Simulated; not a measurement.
# LiS+ (singlet): wave-function methods side by side, cc-pVDZ

How much of the correlation energy of LiS+ (singlet) does each wave-function method recover here?

The runs use an electronic-structure code, Gaussian basis; cc-pVDZ, core rule «outside noble gas», up to 6 orbitals frozen.

Plan: UHF; CCSD(T) on RHF; CCSD(T) on UHF; BCCD(T) on RHF; CISD; CCSDT(Q) on RHF; CCSDT(Q) on UHF; CISDTQ; CCSDTQ on RHF; Full CI.

18 further runs of the same task are left out: 6 for a known fault of the program, 3 that didn't finish, 9 set aside as unsound or not needed. Runs told in other sessions of the task aren't counted.

**1. The system**

The geometry is a PBE0/def2-TZVP stationary point (not a proven minimum) of the parent state, kept for this charge and spin.

2 atoms, charge 1, spin multiplicity 1.

Atoms are counted from 1 here; the program's logs count them from 0.

Bond lengths: S1–Li2 2.449 Å.

Coordinates:

```xyz
2
LiS
S     0.0000    0.0000    0.0000
Li    0.0000    0.0000    2.4489
```

In the tables R marks a restricted determinant and U an unrestricted one; energies count from the table's Hartree-Fock row.

**2. UHF**

Contents of in.yaml:

```yaml
crystal:
  periodic: [false, false, false]
  atoms:
    - {symbol: S, position_ang: [0.000000, 0.000000, 0.000000]}
    - {symbol: Li, position_ang: [0.000000, 0.000000, 2.448900]}
basis:
  gaussian: {orbitals: cc-pVDZ}
total_charge: 1
magnetization: {spin_polarized: true, initial_magnetization: 0}
hamiltonian: {xc: hf}
output: {orbitals: {seedname: orbitals}}
```

Launch:

```console
$ dft run in.yaml --threads 1 --pin off --events-out ev --progress --plain --max-ram 2393MiB
```

Standard output:

```text
Functional definition: HF
  name "HF"
  cite "Fock, Z. Phys. 61, 126 (1930) doi:10.1007/BF01340294"
  parent pbe
  exchange = exact_x
  correlation = 0
322 factors; integrals over basis functions are off by at most 3.3e-4 eV
mean field evaluation 1: about -11011.3653 eV, gradient 7.8e0 eV
mean field evaluation 2: about -11011.3899 eV, gradient 7.8e0 eV
mean field evaluation 4: about -11011.7916 eV, gradient 2.1e-1 eV
mean field evaluation 8: about -11011.7937 eV, gradient 8.0e-6 eV
mean field evaluation 16: about -11013.5364 eV, gradient 4.0e-2 eV
mean field evaluation 32: about -11011.7937 eV, gradient 4.1e-3 eV
mean field evaluation 64: about -11013.4019 eV, gradient 4.0e0 eV
mean field evaluation 96: about -11012.8207 eV, gradient 5.6e-1 eV
mean field -11013.53631512 eV, -404.7399943377 hartree, gradient 1.9e-5 eV, S^2 1.019801; 8 other end points of the search recorded, 0 dependent functions left out
reference -11013.53631512 eV, -404.7399943377 hartree; 9, 9 occupied and 23, 23 virtual orbitals, 322 factors
Total energy: -11013.53631512 eV, -404.7399943377 hartree
```

It took 0.48 s on 1 thread of Arm Neoverse V1, shared host.

From the report: ⟨S²⟩ of the determinant 1.020 (pure singlet: 0.00). The determinant of HF (⟨S²⟩ 1.02) is far from a pure spin state, so its energy mixes those of several spin states; that is harmless only where they are near-degenerate.

The unrestricted solution breaks the spin symmetry, so the restricted determinant is unstable here.

**3. CCSD(T) on RHF**

in.yaml, as its differences from that of step 2:

```diff
@@ -8,4 +8,3 @@
 total_charge: 1
-magnetization: {spin_polarized: true, initial_magnetization: 0}
-hamiltonian: {xc: hf}
-output: {orbitals: {seedname: orbitals}}
+magnetization: {spin_polarized: false}
+correlation: {method: ccsd_t, electrons: outside_noble_gas}
```

Same command.

Standard output, cut to the lines that bear on the results:

```text
Functional definition: HF
  name "HF"
  cite "Fock, Z. Phys. 61, 126 (1930) doi:10.1007/BF01340294"
  parent pbe
[...]
322 factors; integrals over basis functions are off by at most 3.3e-4 eV
[...]
mean field -11011.79372390 eV, -404.6759552915 hartree, gradient 2.3e-6 eV, S^2 0.000000; 5 other end points of the search recorded, 0 dependent functions left out; unrestricted orbitals would lower it
determinant -11011.79372390 eV, -404.6759552915 hartree, with singles and doubles -11015.30483699 eV, -404.8049863174 hartree
determinant -11010.36606095 eV, -404.6234896459 hartree, with singles and doubles -11014.24771165 eV, -404.7661376777 hartree
unrestricted determinant -11013.53631512 eV, -404.7399943377 hartree, S^2 1.0198
6 core orbitals not correlated: weight in the atoms' cores, before any rotation towards them, 1.000 or more for the frozen orbitals, at most 0.000 for the correlated occupied ones
reference -11011.79372390 eV, -404.6759552915 hartree; 3, 3 occupied and 23, 23 virtual orbitals, 322 factors
second order -2.68252163 eV of doubles, -0.00000000 eV of singles
cycle   1  -3.50997632 eV  change   -3.1e-2 eV  update   1.2e-2
[...]
cycle  13  -3.52646613 eV  change    7.2e-7 eV  update   2.7e-6
perturbative correction -0.13481394 eV, -0.0049543209 hartree
Total energy: -11015.45500397 eV, -404.8105048522 hartree
```

Run time: 0.51 s. Hardware: 1 thread of Arm Neoverse V1, shared host.

From the report: correlation -3.6613 eV; T1 0.009; largest double amplitude 0.31.

**4. CCSD(T) on UHF**

in.yaml, as its differences from that of step 3:

```diff
@@ -8,3 +8,3 @@
 total_charge: 1
-magnetization: {spin_polarized: false}
+magnetization: {spin_polarized: true, initial_magnetization: 0}
 correlation: {method: ccsd_t, electrons: outside_noble_gas}
```

The command is unchanged.

Standard output, cut to the lines that bear on the results:

```text
Functional definition: HF
  name "HF"
  cite "Fock, Z. Phys. 61, 126 (1930) doi:10.1007/BF01340294"
  parent pbe
[...]
322 factors; integrals over basis functions are off by at most 3.3e-4 eV
[...]
mean field -11013.53631512 eV, -404.7399943377 hartree, gradient 1.6e-6 eV, S^2 1.019801; 19 other end points of the search recorded, 0 dependent functions left out
determinant -11013.53631512 eV, -404.7399943377 hartree, with singles and doubles -11016.43846709 eV, -404.8466464553 hartree
determinant -11012.80997996 eV, -404.7133020129 hartree, with singles and doubles -11015.71077449 eV, -404.8199042455 hartree
determinant -11011.79372390 eV, -404.6759552915 hartree, with singles and doubles -11015.30515835 eV, -404.8049981273 hartree
determinant -11010.36606094 eV, -404.6234896455 hartree, with singles and doubles -11014.24719231 eV, -404.7661185924 hartree
6 core orbitals not correlated: weight in the atoms' cores, before any rotation towards them, 1.000 or more for the frozen orbitals, at most 0.000 for the correlated occupied ones
reference -11013.53631512 eV, -404.7399943377 hartree; 3, 3 occupied and 23, 23 virtual orbitals, 322 factors
second order -2.20167773 eV of doubles, -0.00000000 eV of singles
cycle   1  -2.90529026 eV  change   -4.7e-2 eV  update   1.2e-2
[...]
cycle  12  -2.91454642 eV  change   -1.6e-6 eV  update   2.6e-6
perturbative correction -0.15841244 eV, -0.0058215500 hartree
WARN: the results are in doubt because among natural orbitals full CI differs from the method by +0.833 eV
Total energy: -11016.60927399 eV, -404.8529234930 hartree
In doubt: among natural orbitals full CI differs from the method by +0.833 eV
```

Wall time 1.8 s (1 thread of Arm Neoverse V1, shared host).

From the report: ⟨S²⟩ of the determinant 1.020 (pure singlet: 0.00); correlation -3.0730 eV; T1 0.007; largest double amplitude 0.26. The program marks this result as in doubt; its last lines say why.

**5. BCCD(T) on RHF**

in.yaml, as its differences from that of step 4:

```diff
@@ -8,3 +8,3 @@
 total_charge: 1
-magnetization: {spin_polarized: true, initial_magnetization: 0}
-correlation: {method: ccsd_t, electrons: outside_noble_gas}
+magnetization: {spin_polarized: false}
+correlation: {method: bccd_t, electrons: outside_noble_gas}
```

Same command.

Standard output, cut to the lines that bear on the results:

```text
Functional definition: HF
  name "HF"
  cite "Fock, Z. Phys. 61, 126 (1930) doi:10.1007/BF01340294"
  parent pbe
[...]
322 factors; integrals over basis functions are off by at most 3.3e-4 eV
[...]
mean field -11011.79372390 eV, -404.6759552915 hartree, gradient 2.3e-6 eV, S^2 0.000000; 5 other end points of the search recorded, 0 dependent functions left out; unrestricted orbitals would lower it
determinant -11011.79372390 eV, -404.6759552915 hartree, with singles and doubles -11015.30483699 eV, -404.8049863174 hartree
determinant -11010.36606095 eV, -404.6234896459 hartree, with singles and doubles -11014.24771165 eV, -404.7661376777 hartree
unrestricted determinant -11013.53631512 eV, -404.7399943377 hartree, S^2 1.0198
6 core orbitals not correlated: weight in the atoms' cores, before any rotation towards them, 1.000 or more for the frozen orbitals, at most 0.000 for the correlated occupied ones
reference -11011.79372390 eV, -404.6759552915 hartree; 3, 3 occupied and 23, 23 virtual orbitals, 322 factors
second order -2.68252163 eV of doubles, -0.00000000 eV of singles
cycle   1  -3.50783324 eV  change   -2.9e-2 eV  update   1.2e-2
[...]
cycle  13  -3.52215009 eV  change    8.6e-7 eV  update   2.7e-6
perturbative correction -0.13514119 eV, -0.0049663472 hartree
Total energy: -11015.45101519 eV, -404.8103582672 hartree
```

It took 0.57 s on 1 thread of Arm Neoverse V1, shared host.

From the report: correlation -3.6573 eV; largest double amplitude 0.31.

**6. CISD**

in.yaml, as its differences from that of step 5:

```diff
@@ -8,3 +8,2 @@
 total_charge: 1
-magnetization: {spin_polarized: false}
-correlation: {method: bccd_t, electrons: outside_noble_gas}
+correlation: {active_space: {ras: {orbitals: [3, 0, 23], electrons: 6, max_holes: 2, max_particles: 2}, fixed_orbitals: true}}
```

The command is unchanged.

Standard output:

```text
Functional definition: HF
  name "HF"
  cite "Fock, Z. Phys. 61, 126 (1930) doi:10.1007/BF01340294"
  parent pbe
  exchange = exact_x
  correlation = 0
322 factors; integrals over basis functions are off by at most 3.3e-4 eV
mean field evaluation 1: about -11011.3874 eV, gradient 1.1e1 eV
mean field evaluation 2: about -11011.3921 eV, gradient 1.1e1 eV
mean field evaluation 4: about -11011.7941 eV, gradient 2.9e-1 eV
mean field evaluation 8: about -11011.7937 eV, gradient 3.0e-3 eV
mean field evaluation 16: about -11011.7937 eV, gradient 1.2e-1 eV
mean field evaluation 32: about -11011.7934 eV, gradient 2.7e-1 eV
mean field -11011.79372390 eV, -404.6759552915 hartree, gradient 2.3e-6 eV, S^2 0.000000; 4 other end points of the search recorded, 0 dependent functions left out
reference -11011.79372390 eV, -404.6759552915 hartree; 9, 9 occupied and 23, 23 virtual orbitals, 322 factors
state -11015.12417387 eV, -404.7983470703 hartree
Total energy: -11015.12417387 eV, -404.7983470703 hartree
```

It took 0.72 s on 1 thread of Arm Neoverse V1, shared host.

From the report: 1,762 determinants.

**7. CCSDT(Q) on RHF**

in.yaml, as its differences from that of step 6:

```diff
@@ -8,2 +8,3 @@
 total_charge: 1
-correlation: {active_space: {ras: {orbitals: [3, 0, 23], electrons: 6, max_holes: 2, max_particles: 2}, fixed_orbitals: true}}
+magnetization: {spin_polarized: false}
+correlation: {method: ccsdt_q, electrons: outside_noble_gas}
```

Same command.

Standard output, cut to the lines that bear on the results:

```text
Functional definition: HF
  name "HF"
  cite "Fock, Z. Phys. 61, 126 (1930) doi:10.1007/BF01340294"
  parent pbe
[...]
574 factors; integrals over basis functions are off by at most 2.1e-7 eV
[...]
mean field -11011.79373215 eV, -404.6759555945 hartree, gradient 2.3e-6 eV, S^2 0.000000; 5 other end points of the search recorded, 0 dependent functions left out; unrestricted orbitals would lower it
determinant -11011.79373215 eV, -404.6759555945 hartree, with singles and doubles -11015.30486879 eV, -404.8049874863 hartree
determinant -11010.36606718 eV, -404.6234898748 hartree, with singles and doubles -11014.24776212 eV, -404.7661395327 hartree
unrestricted determinant -11013.53632643 eV, -404.7399947533 hartree, S^2 1.0198
6 core orbitals not correlated: weight in the atoms' cores, before any rotation towards them, 1.000 or more for the frozen orbitals, at most 0.000 for the correlated occupied ones
reference -11011.79373215 eV, -404.6759555945 hartree; 3, 3 occupied and 23, 23 virtual orbitals, 574 factors
second order -2.68254716 eV of doubles, -0.00000000 eV of singles
cycle   1  -3.16399219 eV  change   -4.8e-1 eV  update   6.3e-2
[...]
cycle  25  -3.84270749 eV  change   -1.1e-7 eV  update   1.1e-7
perturbative correction -0.01056165 eV, -0.0003881335 hartree
WARN: these amplitudes may be one of several solutions (largest doubles amplitude 0.95, level shift 0.00 eV)
Total energy: -11015.64700129 eV, -404.8175606236 hartree
```

Wall time 1.4 s (1 thread of Arm Neoverse V1, shared host).

From the report: correlation -3.8533 eV; T1 0.009; largest double amplitude 0.95. The report flags that the cluster equations may have other roots.

[end of part 1 of 2]
